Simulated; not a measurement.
Results of r²SCAN0 (plane waves, PAW) for 1T (CdI2-type) HfS2.

Numerical settings: plane-wave cutoff 520 eV, 9×9×4 k mesh (along the axes of the cell as run), Fermi–Dirac smearing 0.01 eV, scalar-relativistic PAW data made under PBE.

Cell (relaxed at this level):

HfS2 is modelled in the trigonal space group P-3m1 (No. 164), the CdI2 type structure, Pearson symbol hP3. Conventional cell: a = 3.6490 Å, b = 3.6490 Å, c = 6.1467 Å, α = 90.00°, β = 90.00°, γ = 120.00°. Hf on 1a is coordinated by 6 S at 2.544 Å (octahedral). S on 2d is coordinated by 3 Hf at 2.544 Å (trigonal pyramidal). (Neighbours: up to the widest gap in distance over summed covalent radii, below 1.35, at either atom; cation-cation and far metal-metal contacts left out.)

Question: What does this level give for the band gap, smallest direct gap on the k points sampled and Γ–Γ gap?

Answer: 
* **band gap**: 3.01 eV
* **smallest direct gap on the k points sampled**: 3.89 eV
* **Γ–Γ gap**: 3.94 eV

Measured, for comparison: band gap 1.8 eV (temperature not stated, no zero-point or thermal correction, fundamental, indirect, our sources range from 1.80 to 1.96; as tabulated in Rybak et al. (2022), arXiv:2210.12074).

Note: the cell comes from a level without a dispersion term, which matters for the spacing of layers, chains or molecules; the cell has widely spaced layers and the level no dispersion term, so their spacing and the moduli can rest on weak binding.

Spin–orbit coupling is not included.

The computed numbers hold no vibrational or temperature effects.
